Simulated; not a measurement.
According to DFT-PBE with PAW potentials, Li in the bcc (W type) structure (Im-3m) relaxes to a = 3.435 Å.

Electronic character: metallic (no gap).

An equation-of-state fit gives a bulk modulus of 13.9 GPa. The relaxed-ion elastic constants in GPa are C11 = 14.8, C12 = 13.4, C44 = 11.2.

Measured, for comparison: a (Å) 3.449 [static lattice; 0 K; as given in Gábor I. Csonka, John P. Perdew, Adrienn Ruzsinszky et al., Physical Review B (2009), arXiv:0903.4037] against 3.435; B₀ (GPa) 13.8 [static lattice; 0 K; as given in H. Levämäki, M. P. J. Punkkinen, K. Kokko et al., Physical Review B (2014), arXiv:1402.3671] against 13.9; C11 (GPa) 14.7 [temperature not stated; as given in arXiv:1601.06701] against 14.8. The calculation is for a static lattice.

The PBE relaxation kept the symmetry of its start. As this level gives no gap, shear constants depend on the k-mesh and smearing (Fermi–Dirac, 0.1 eV here).

Potentials: the later of the program's two PAW sets.
